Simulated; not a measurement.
**BSiH5 (singlet): trial inputs and their diagnosis at distance B1–H4 along a hydrogen transfer = 1.110 Å**

2 inputs are run for BSiH5 (singlet) as typed; the log has to tell whether the result can be used and what must change.

The runs use an electronic-structure code, Gaussian basis; the settings change from run to run.

## (1) What is computed

The geometry derives from fragments relaxed apart (PBE0/def2-TZVP) and kept rigid, so it is no stationary point. A hydrogen atom is moved between rigid fragments.

7 atoms, charge 0, spin multiplicity 1.

Atoms are counted from 1 here; the program's logs count them from 0.

Bond lengths: B1–H2 1.193 Å, B1–H3 1.193 Å, B1–H4 1.110 Å, Si5–H6 1.526 Å, Si5–H7 1.526 Å. Angles: H2–B1–H3 120.0°, H2–B1–H4 120.0°, H3–B1–H4 120.0°, H6–Si5–H7 91.2°.

Coordinates:

```
B    -2.1110    0.0401    0.0000
H    -2.7077    1.0737    0.0000
H    -2.7077   -0.9935    0.0000
H    -1.0010    0.0401    0.0000
Si    0.9320    0.0401    0.0000
H     1.5442   -0.8342    1.0900
H     1.5442   -0.8342   -1.0900
```

## (2) Try 1

Input file in.yaml:

```yaml
crystal:
  periodic: [false, false, false]
  atoms:
    - {symbol: B, position_ang: [-2.110980, 0.040114, 0.000000]}
    - {symbol: H, position_ang: [-2.707713, 1.073685, 0.000000]}
    - {symbol: H, position_ang: [-2.707714, -0.993457, 0.000000]}
    - {symbol: H, position_ang: [-1.000980, 0.040114, 0.000000]}
    - {symbol: Si, position_ang: [0.932020, 0.040114, 0.000000]}
    - {symbol: H, position_ang: [1.544200, -0.834170, 1.090012]}
    - {symbol: H, position_ang: [1.544200, -0.834170, -1.090012]}
basis:
  gaussian: {orbitals: cc-pVDZ, fitting: {mean_field: def2-universal-jkfit}}
correlation: {active_space: {window: {electrons: 2, orbitals: 2}}}
magnetization: {spin_polarized: true, initial_magnetization: 0}
```

Launch:

```
$ dft run in.yaml --threads 1 --pin off --events-out ev --progress --plain --max-ram 2393MiB
```

The log of the run:

```text
Error: invalid value for `correlation.active_space`: it starts from restricted Hartree–Fock orbitals; set hamiltonian.xc: hf without magnetization.spin_polarized
```

Wall time 0.03 s (1 thread of Arm Neoverse V2, shared host).

What is wrong: The run was refused. An active space is asked on unrestricted orbitals. Fix: drop spin_polarized: true.

## (3) Try 2

Input file in.yaml:

```yaml
crystal:
  periodic: [false, false, false]
  atoms:
    - {symbol: B, position_ang: [-2.110980, 0.040114, 0.000000]}
    - {symbol: H, position_ang: [-2.707713, 1.073685, 0.000000]}
    - {symbol: H, position_ang: [-2.707714, -0.993457, 0.000000]}
    - {symbol: H, position_ang: [-1.000980, 0.040114, 0.000000]}
    - {symbol: Si, position_ang: [0.932020, 0.040114, 0.000000]}
    - {symbol: H, position_ang: [1.544200, -0.834170, 1.090012]}
    - {symbol: H, position_ang: [1.544200, -0.834170, -1.090012]}
basis:
  gaussian: {orbitals: cc-pVDZ}
magnetization: {spin_polarized: false}
correlation: {method: ccsd_t, frozen_orbitals: {B: 9}}
```

The command is unchanged.

The log of the run:

```text
Functional definition: HF
  name "HF"
  cite "Fock, Z. Phys. 61, 126 (1930) doi:10.1007/BF01340294"
  parent pbe
  exchange = exact_x
  correlation = 0
Error: "frozen_orbitals" has no count for H
```

It took 0.03 s on 1 thread of Arm Neoverse V2, shared host.

What is wrong: The run was refused. The frozen-orbital counts are incomplete or too large. Cure: leave frozen_orbitals out, or give each element a count that its core has.

## (4) How the runs ended

| try | level | ended | cause | time |
| --- | --- | --- | --- | --- |
| 1 | CASSCF(2,2)/cc-pVDZ | refused | an active space is asked on unrestricted orbitals | 0.03 s |
| 2 | CCSD(T) on RHF/cc-pVDZ | refused | the frozen-orbital counts are incomplete or too large | 0.03 s |

2 refused.
